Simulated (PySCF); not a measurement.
# Working out the ionisation energy of F

F [He] 2s2 2p5 (2P) → F+ [He] 2s2 2p4 (3P). Calculation: PySCF 2.14, in ANO-RCC-VTZP (4s3p2d1f, 30 functions); scalar relativity by spin-free X2C-1e. Frozen: 1s2. Energies in hartree (1 hartree = 27.21139 eV):

```
            part   F (lower)  F+ (upper)
             UHF  -99.502505  -98.927041
CCSD correlation   -0.209771   -0.155092
             (T)   -0.003488   -0.001869
```

Problem. What does Hartree-Fock give?

Solution. (-98.927041) − (-99.502505) = 0.575464 hartree = 15.659 eV.

Problem. What do CCSD and CCSD(T) give?

Solution. The CCSD correlation energies differ by 0.054679 hartree = 1.488 eV and the triples by 0.001619 hartree = 0.044 eV, so CCSD gives 17.147 eV and CCSD(T) 17.191 eV.

Measured between the centres of the two terms (NIST): 17.427 eV, so CCSD(T) (valence) is off by -0.236 eV.

What remains against the reference includes basis incompleteness, the frozen core and higher excitations.
